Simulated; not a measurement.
Results of PBEsol+SOC (plane waves, PAW) for hcp Hf.

Numerical settings: plane-wave cutoff 520 eV, 18×18×12 k mesh (along the axes of the cell as run), Fermi–Dirac smearing 0.05 eV, PAW data made under PBE.

Results at a series of volumes:

```
V (Å³/atom)  E − E_lowest (meV/atom)  P (GPa)
-----------  -----------------------  -------
20.677                         12.98     4.97
21.107                          3.16     2.38
21.538                          0.00     0.01
21.969                          2.94    -2.16
22.400                         11.48    -4.15
```

Question: Estimate the bulk modulus from the pressures at 21.107 and 21.969 Å³/atom, and compare it with a fit to all energies.

Answer: B = −V dP/dV. Between V = 21.107 and 21.969 Å³/atom, dP/dV = (-2.16 − (2.38))/(21.969 − 21.107) = -5.27 GPa per Å³/atom; at the midpoint 21.538 Å³/atom this gives B ≈ 113 GPa. The third-order Birch–Murnaghan fit gives V0 = 21.539 Å³/atom, B0 = 113 GPa, B′ = 3.4, which lies within 1 % of that estimate.

Shape and atoms are relaxed at each volume.

Measured, for comparison: bulk modulus 110 GPa (zero-point energy and finite temperature contributions removed; as tabulated in doi:10.1021/acs.jctc.3c00612); equilibrium volume per atom 22.30 Å³/atom (copied from a table, unchecked, extrapolated to 0 K and zero-point effects removed; as tabulated in Lejaeghere et al. (2013), arXiv:1204.2733). Computed less measured: bulk modulus +2.7 %, equilibrium volume per atom not scored (unchecked).

The computed numbers hold no vibrational or temperature effects.
